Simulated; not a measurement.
We consider hcp Co, described by revPBE (PAW).

Settings: plane-wave cutoff 520 eV, 24×24×14 k mesh (along the axes of the cell as run), Fermi–Dirac smearing 0.05 eV, spin-polarised with parallel moments, scalar-relativistic PAW data made under PBE.

Shape and atoms are relaxed at each volume.

Pressure at four volumes; x = ln(V/11.078 Å³). One pressure is withheld.

```tsv
V (Å³/atom)	x	P (GPa)
10.635	-0.0408	?
10.857	-0.0202	4.29
11.078	0.0000	0.00
11.522	0.0393	-7.24
```

Pass a parabola P(x) through the three rows shown, estimate the bulk modulus and its pressure derivative near zero pressure, and predict the withheld pressure.

Slopes between the rows: (0.00 − (4.29))/(0.0000 − (-0.0202)) = -212.38 and (-7.24 − (0.00))/(0.0393 − (0.0000)) = -184.22 GPa. Their difference over the span 0.0595 is c = 28.16/0.0595 = 473.3 GPa, so P(x) = 4.29 + (-212.38)(x − (-0.0202)) + 473.3 (x − (-0.0202))(x − (0.0000)). At the middle row B = −dP/dx = −[-212.38 + 473.3 × 0.0202] = 202.8 GPa, and B′ = dB/dP = 2c/B = 4.7. At x = -0.0408 the parabola gives 9.06 GPa; the run gives 9.09 GPa. The Birch–Murnaghan fit to the energies at all volumes has B0 = 202 GPa and B′ = 4.7.

Measured, for comparison: bulk modulus 193 GPa (zero-point energy and finite temperature contributions removed, our sources range from 193 to 198; as tabulated in doi:10.1021/acs.jctc.3c00612). Computed (rounded) less measured: bulk modulus +5 % (+2 % to +5 % over the range).

Note: the bulk modulus comes from volumes at which shape and atoms were relaxed.
